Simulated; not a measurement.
# C2H4F2O2: one molecule under many settings

How do the results and run time of C2H4F2O2 respond when the settings are drawn wide?

The runs use an electronic-structure code, Gaussian basis; the settings change from run to run.

## Step 1: The molecule

An earlier PBE0-D4 in a triple-zeta def2 set relaxation fixed the geometry.

SMILES `OCOC(F)F`, 10 atoms, charge 0, spin multiplicity 1.

Atoms are counted from 1 here; the program's logs count them from 0.

Bond lengths: O1–C2 1.386 Å, O1–H7 0.962 Å, C2–O3 1.416 Å, C2–H8 1.092 Å, C2–H9 1.092 Å, O3–C4 1.359 Å, C4–F5 1.358 Å, C4–F6 1.337 Å, C4–H10 1.094 Å. Angles: C2–O1–H7 108.8°, O1–C2–O3 112.5°, O1–C2–H8 112.9°, O1–C2–H9 106.7°, O3–C2–H8 104.2°, O3–C2–H9 110.5°, H8–C2–H9 110.1°, C2–O3–C4 114.4°, O3–C4–F5 110.4°, O3–C4–F6 107.3°, O3–C4–H10 113.6°, F5–C4–F6 107.5°, F5–C4–H10 108.0°, F6–C4–H10 109.9°.

As a file:

```
O     0.44751   -1.56761   -0.60806
C    -0.59593   -0.87189   -0.01703
O    -0.14462    0.19896    0.79238
C     0.37734    1.24556    0.09983
F    -0.61493    1.99205   -0.44909
F     1.02373    2.01961    0.97792
H     0.94481   -2.02215    0.07866
H    -1.18783   -1.49030    0.66121
H    -1.22395   -0.49993   -0.82938
H     1.05687    0.94460   -0.70334
```

## Step 2: wB97X/def2-SVPD

Options: unrestricted orbitals.

Contents of in.yaml:

```yaml
crystal:
  periodic: [false, false, false]
  atoms:
    - {symbol: O, position_ang: [0.447507, -1.567606, -0.608064]}
    - {symbol: C, position_ang: [-0.595934, -0.871895, -0.017031]}
    - {symbol: O, position_ang: [-0.144617, 0.198961, 0.792378]}
    - {symbol: C, position_ang: [0.377342, 1.245562, 0.099835]}
    - {symbol: F, position_ang: [-0.614931, 1.992049, -0.449087]}
    - {symbol: F, position_ang: [1.023728, 2.019608, 0.977919]}
    - {symbol: H, position_ang: [0.944812, -2.022152, 0.078658]}
    - {symbol: H, position_ang: [-1.187828, -1.490297, 0.661211]}
    - {symbol: H, position_ang: [-1.223955, -0.499931, -0.829380]}
    - {symbol: H, position_ang: [1.056874, 0.944603, -0.703337]}
basis:
  gaussian: {orbitals: def2-SVPD}
magnetization: {spin_polarized: true, initial_magnetization: 0}
hamiltonian: {xc: {name: wB97X}}
```

Started as:

```bash
$ dft run in.yaml --threads 4 --pin off --events-out ev --progress --plain --max-ram 10444MiB
```

Standard output:

```text
Functional definition: wB97X
  name "wB97X"
  cite "Chai & Head-Gordon, J. Chem. Phys. 128, 084106 (2008) doi:10.1063/1.2834918"
  cite "Becke, J. Chem. Phys. 107, 8554 (1997) doi:10.1063/1.475007"
  parameter omega = 0.3/bohr
  parameter cx = 0.157706
  parameter cx1 = 0.726479
  parameter cx2 = 1.04760
  parameter cx3 = -5.70635
  parameter cx4 = 13.2794
  parameter css1 = -4.33879
  parameter css2 = 18.2308
  parameter css3 = -31.7430
  parameter css4 = 17.2901
  parameter cos1 = 2.37031
  parameter cos2 = -11.3995
  parameter cos3 = 6.58405
  parameter cos4 = -3.78132
  # The coefficients of nought are those of the uniform gas.
  exchange = spin_sum(e_x_unif_sr(omega)*poly(b97_u_x, 1 - cx, cx1, cx2, cx3, cx4)) + cx*exact_x_sr(omega)
      + exact_x_lr(omega)
  correlation = spin_sum(e_c_pw_same_spin*poly(b97_u_same, 1, css1, css2, css3, css4))
      + integral(e_c_pw_opposite_spin*poly(b97_u_opposite, 1, cos1, cos2, cos3, cos4))
1334 factors; their error is unknown
510 factors; integrals over basis functions are off by at most 1.6e-5 eV
mean field evaluation 1: about -11651.1406 eV, gradient 3.9e1 eV
mean field evaluation 2: about -11651.5535 eV, gradient 4.0e1 eV
mean field evaluation 4: about -11656.2934 eV, gradient 8.6e-1 eV
mean field evaluation 8: about -11656.2766 eV, gradient 3.2e-2 eV
mean field evaluation 16: about -11656.2766 eV, gradient 9.5e-6 eV
mean field -11656.27657068 eV, -428.3602630645 hartree, gradient 9.8e-6 eV, S^2 0.000000; 0 other end points of the search recorded, 0 dependent functions left out
reference -11656.27653004 eV, -428.3602615710 hartree; 25, 25 occupied and 139, 139 virtual orbitals, 1334 factors
Total energy: -11656.27653004 eV, -428.3602615710 hartree
```

Wall time 7.5 s (4 threads of Arm Neoverse V1, shared host); peak memory 0.72 GiB.

⟨S²⟩ 0.000.

## Step 3: r2SCANh/def2-SVP

Set apart from the defaults: charge +1, multiplicity 2, restricted open-shell orbitals, atoms shaken by 0.08 Å, a point charge of -1.00 e beside it, relativity set to none.

Contents of in.yaml:

```yaml
crystal:
  periodic: [false, false, false]
  atoms:
    - {symbol: O, position_ang: [0.438093, -1.375079, -0.462943]}
    - {symbol: C, position_ang: [-0.669748, -0.895401, -0.038796]}
    - {symbol: O, position_ang: [-0.054671, 0.222371, 0.832143]}
    - {symbol: C, position_ang: [0.274869, 1.326840, 0.216489]}
    - {symbol: F, position_ang: [-0.674111, 1.865171, -0.583851]}
    - {symbol: F, position_ang: [1.132520, 2.154581, 0.962924]}
    - {symbol: H, position_ang: [0.880863, -2.051102, 0.082939]}
    - {symbol: H, position_ang: [-1.045855, -1.418644, 0.505069]}
    - {symbol: H, position_ang: [-1.356222, -0.428914, -0.812725]}
    - {symbol: H, position_ang: [1.097496, 1.065079, -0.750285]}
basis:
  gaussian: {orbitals: def2-SVP, point_charges: [{charge: -1.00, position_ang: [5.060, -0.567, -0.185]}]}
total_charge: 1
magnetization: {spin_polarized: false, initial_magnetization: 1}
hamiltonian: {xc: {name: r2SCANh}, pseudopotentials: {relativity: none}}
output: {forces: true}
```

Same command.

Standard output (excerpt; [...] marks lines left out):

```text
Functional definition: r2SCANh
  name "r2SCANh"
  cite "Bursch, Neugebauer, Ehlert & Grimme, J. Chem. Phys. 156, 134105 (2022) doi:10.1063/5.0086040"
  cite "Furness, Kaplan, Ning, Perdew & Sun, J. Phys. Chem. Lett. 11, 8208 (2020) doi:10.1021/acs.jpclett.0c02405"
  cite "Furness, Kaplan, Ning, Perdew & Sun, J. Phys. Chem. Lett. 11, 9248 (2020) doi:10.1021/acs.jpclett.0c03077"
  parent r2scan
[...]
1014 factors; integrals over basis functions are off by at most 9.1e-4 eV
[...]
mean field -11640.45704465 eV, -427.7789062056 hartree, gradient 2.7e-5 eV, S^2 0.750000; 1 other end points of the search recorded, 0 dependent functions left out
[...]
reference -11640.45705163 eV, -427.7789064622 hartree; 25, 24 occupied and 79, 80 virtual orbitals, 1014 factors
Total energy: -11640.45705163 eV, -427.7789064622 hartree
Atom 0 at     0.438093    -1.375079    -0.462943 Å, force     2.698347    -1.679941    -2.681818 eV/Å
Atom 1 at    -0.669748    -0.895401    -0.038796 Å, force     6.671081    11.858280   -11.454034 eV/Å
Atom 2 at    -0.054671     0.222371     0.832143 Å, force    -0.620701     1.609818     0.327338 eV/Å
Atom 3 at     0.274869     1.326840     0.216489 Å, force     3.165940     0.908635    -0.966581 eV/Å
Atom 4 at    -0.674111     1.865171    -0.583851 Å, force     0.649896     0.423209     1.603403 eV/Å
Atom 5 at     1.132520     2.154581     0.962924 Å, force    -3.081967    -1.602777    -1.854252 eV/Å
Atom 6 at     0.880863    -2.051102     0.082939 Å, force    -0.106296     0.119702    -0.026885 eV/Å
Atom 7 at    -1.045855    -1.418644     0.505069 Å, force    -9.205737   -11.007156    12.747944 eV/Å
Atom 8 at    -1.356222    -0.428914    -0.812725 Å, force     0.968675    -0.416306     0.741445 eV/Å
Atom 9 at     1.097496     1.065079    -0.750285 Å, force    -0.596772    -0.252333     1.555841 eV/Å
Dipole moment:     0.058599    -0.863987    -0.162289 e Å
```

Run time: 4.9 s. Hardware: 4 threads of Arm Neoverse V1, shared host; peak memory 0.35 GiB.

Largest force 19.194 eV/Å.

## Step 4: B97/pcseg-2

This run has relativity set to none.

Contents of in.yaml:

```yaml
crystal:
  periodic: [false, false, false]
  atoms:
    - {symbol: O, position_ang: [0.447507, -1.567606, -0.608064]}
    - {symbol: C, position_ang: [-0.595934, -0.871895, -0.017031]}
    - {symbol: O, position_ang: [-0.144617, 0.198961, 0.792378]}
    - {symbol: C, position_ang: [0.377342, 1.245562, 0.099835]}
    - {symbol: F, position_ang: [-0.614931, 1.992049, -0.449087]}
    - {symbol: F, position_ang: [1.023728, 2.019608, 0.977919]}
    - {symbol: H, position_ang: [0.944812, -2.022152, 0.078658]}
    - {symbol: H, position_ang: [-1.187828, -1.490297, 0.661211]}
    - {symbol: H, position_ang: [-1.223955, -0.499931, -0.829380]}
    - {symbol: H, position_ang: [1.056874, 0.944603, -0.703337]}
basis:
  gaussian: {orbitals: pcseg-2}
hamiltonian: {xc: {name: B97}, pseudopotentials: {relativity: none}}
```

The command is unchanged.

Standard output (excerpt; [...] marks lines left out):

```text
Functional definition: B97
  name "B97"
  cite "Becke, J. Chem. Phys. 107, 8554 (1997) doi:10.1063/1.475007"
[...]
      + integral(e_c_pw_opposite_spin*poly(b97_u_opposite, cos0, cos1, cos2))
1146 factors; their error is unknown
[...]
mean field -11667.88890157 eV, -428.7870083536 hartree, gradient 3.0e-5 eV, S^2 0.000000; 0 other end points of the search recorded, 0 dependent functions left out
reference -11667.88892644 eV, -428.7870092674 hartree; 25, 25 occupied and 211, 211 virtual orbitals, 1146 factors
Total energy: -11667.88892644 eV, -428.7870092674 hartree
```

It took 4.5 s on 4 threads of Arm Neoverse V1, shared host; peak memory 0.46 GiB.

## Step 5: wB97X-V/def2-mTZVP

Set apart from the defaults: a point charge of 2.00 e beside it, high accuracy.

Edit in.yaml of step 4 so:

```diff
@@ -14,3 +14,5 @@
 basis:
-  gaussian: {orbitals: pcseg-2}
-hamiltonian: {xc: {name: B97}, pseudopotentials: {relativity: none}}
+  gaussian: {orbitals: def2-mTZVP, point_charges: [{charge: 2.00, position_ang: [5.881, -0.098, 0.883]}]}
+hamiltonian: {xc: {name: wB97X-V}}
+accuracy: high
+output: {forces: true}
```

The command is unchanged.

Standard output (excerpt; [...] marks lines left out):

```text
Functional definition: wB97X-V
  name "wB97X-V"
  cite "Mardirossian & Head-Gordon, Phys. Chem. Chem. Phys. 16, 9904 (2014) doi:10.1039/C3CP54374A"
  cite "Becke, J. Chem. Phys. 107, 8554 (1997) doi:10.1063/1.475007"
  cite "Vydrov & Van Voorhis, J. Chem. Phys. 133, 244103 (2010) doi:10.1063/1.3521275"
[...]
      + integral(e_c_pw_opposite_spin*poly(b97_u_opposite, cos0, cos1)) + vv10(b, c)
2776 factors; integrals over basis functions are off by at most 4.8e-9 eV
421 factors; integrals over basis functions are off by at most 2.0e-9 eV
[...]
mean field -11667.63362468 eV, -428.7776271010 hartree, gradient 2.7e-8 eV, S^2 0.000000; 0 other end points of the search recorded, 0 dependent functions left out
[...]
reference -11667.63362452 eV, -428.7776270951 hartree; 25, 25 occupied and 111, 111 virtual orbitals, 2776 factors
Total energy: -11667.63362452 eV, -428.7776270951 hartree
Atom 0 at     0.447507    -1.567606    -0.608064 Å, force     0.717042    -0.008618    -0.340361 eV/Å
Atom 1 at    -0.595934    -0.871895    -0.017031 Å, force    -0.934180    -0.063095    -0.000964 eV/Å
Atom 2 at    -0.144617     0.198961     0.792378 Å, force     0.408902     0.056235     0.361723 eV/Å
Atom 3 at     0.377342     1.245562     0.099835 Å, force    -0.875723    -0.126172    -0.597807 eV/Å
Atom 4 at    -0.614931     1.992049    -0.449087 Å, force     0.147187    -0.022189    -0.033770 eV/Å
Atom 5 at     1.023728     2.019608     0.977919 Å, force     0.681794     0.413382     0.539257 eV/Å
Atom 6 at     0.944812    -2.022152     0.078658 Å, force    -0.152369    -0.294998     0.189065 eV/Å
Atom 7 at    -1.187828    -1.490297     0.661211 Å, force     0.018498    -0.020875    -0.063367 eV/Å
Atom 8 at    -1.223955    -0.499931    -0.829380 Å, force    -0.007161    -0.016506     0.018625 eV/Å
Atom 9 at     1.056874     0.944603    -0.703337 Å, force     0.027952     0.000707    -0.088498 eV/Å
Dipole moment:    -0.227869    -0.528331    -0.076215 e Å
```

Wall time 29 s (4 threads of Arm Neoverse V1, shared host); peak memory 0.83 GiB.

Largest force 1.068 eV/Å, dipole 2.79 D.

## Step 6: BLYP/6-31G

Options: multiplicity 3, coordinates scaled by 0.92, a point charge of 0.50 e beside it, D3(BJ) with three-body dispersion.

Contents of in.yaml:

```yaml
crystal:
  periodic: [false, false, false]
  atoms:
    - {symbol: O, position_ang: [0.411707, -1.442198, -0.559419]}
    - {symbol: C, position_ang: [-0.548259, -0.802144, -0.015668]}
    - {symbol: O, position_ang: [-0.133048, 0.183044, 0.728987]}
    - {symbol: C, position_ang: [0.347155, 1.145917, 0.091848]}
    - {symbol: F, position_ang: [-0.565737, 1.832685, -0.413160]}
    - {symbol: F, position_ang: [0.941830, 1.858039, 0.899685]}
    - {symbol: H, position_ang: [0.869227, -1.860380, 0.072365]}
    - {symbol: H, position_ang: [-1.092801, -1.371073, 0.608314]}
    - {symbol: H, position_ang: [-1.126039, -0.459936, -0.763030]}
    - {symbol: H, position_ang: [0.972324, 0.869035, -0.647070]}
basis:
  gaussian: {orbitals: 6-31G, point_charges: [{charge: 0.50, position_ang: [5.277, -0.937, -0.566]}]}
magnetization: {spin_polarized: true, initial_magnetization: 2}
hamiltonian: {xc: {name: BLYP}, dispersion: d3bjatm}
```

Launched as before.

Standard output:

```text
Functional definition: BLYP
  name "BLYP"
  cite "Becke, Phys. Rev. A 38, 3098 (1988) doi:10.1103/PhysRevA.38.3098"
  cite "Lee, Yang & Parr, Phys. Rev. B 37, 785 (1988) doi:10.1103/PhysRevB.37.785"
  parameter beta = 0.0042
  parameter a = 0.04918
  parameter b = 0.132
  parameter c = 0.2533
  parameter d = 0.349
  exchange = b88_x(beta = beta)
  correlation = lyp_c(a = a, b = b, c = c, d = d)
682 factors; integrals over basis functions are off by at most 2.8e-4 eV
mean field evaluation 1: about -11636.8787 eV, gradient 4.7e1 eV
mean field evaluation 2: about -11544.1418 eV, gradient 1.5e2 eV
mean field evaluation 4: about -11643.6582 eV, gradient 2.8e1 eV
mean field evaluation 8: about -11647.8983 eV, gradient 3.2e-1 eV
mean field evaluation 16: about -11647.8726 eV, gradient 2.6e-3 eV
mean field evaluation 32: about -11644.6643 eV, gradient 1.1e1 eV
mean field -11647.87258338 eV, -428.0514222276 hartree, gradient 1.1e-5 eV, S^2 2.001556; 6 other end points of the search recorded, 0 dependent functions left out
reference -11647.87281933 eV, -428.0514308984 hartree; 26, 24 occupied and 36, 38 virtual orbitals, 682 factors
Total energy: -11648.20512035 eV, -428.0636427357 hartree
```

Run time: 2.1 s. Hardware: 4 threads of Arm Neoverse V1, shared host.

⟨S²⟩ 2.002.

(Continued in part 2 of 2.)
